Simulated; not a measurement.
According to plane-wave PAW LDA, Fe in the bcc (W type) structure (Im-3m) relaxes to a = 2.751 Å.

Electronic character: metallic (no gap). The magnetic state found is ferromagnetic.

The bulk modulus is 251 GPa. The relaxed-ion elastic constants in GPa are C11 = 352, C12 = 197, C44 = 153. The elastic constants imply a Debye temperature near 551 K.

Measured, for comparison: a (Å) 2.853 [static lattice; 0 K; as given in Daniel Mejia-Rodriguez, S. B. Trickey, Physical review. B. (2018), arXiv:1807.09216] against 2.751; B₀ (GPa) 174 [static lattice; 0 K; as given in H. Levämäki, M. P. J. Punkkinen, K. Kokko et al., Physical Review B (2014), arXiv:1402.3671] against 251; C11 (GPa) 243 [0 K or low temperature; 4 K; as given in Xianwei Sha, R. E. Cohen, Physical Review B (2006), arXiv:cond-mat/0612308] against 352. The calculation is for a static lattice.

Symmetry was held in the LDA relaxation. Magnetic state: ferromagnetic, chosen from 3 collinear starts compared on coarse meshes (ties went to the first, and starts can fall back to one state), not a proven ground state. Textbook magnetic order: ferromagnetic. As this level gives no gap, shear constants depend on the k-mesh and smearing (Fermi–Dirac, 0.1 eV here).

Potentials: the later of the program's two PAW sets.
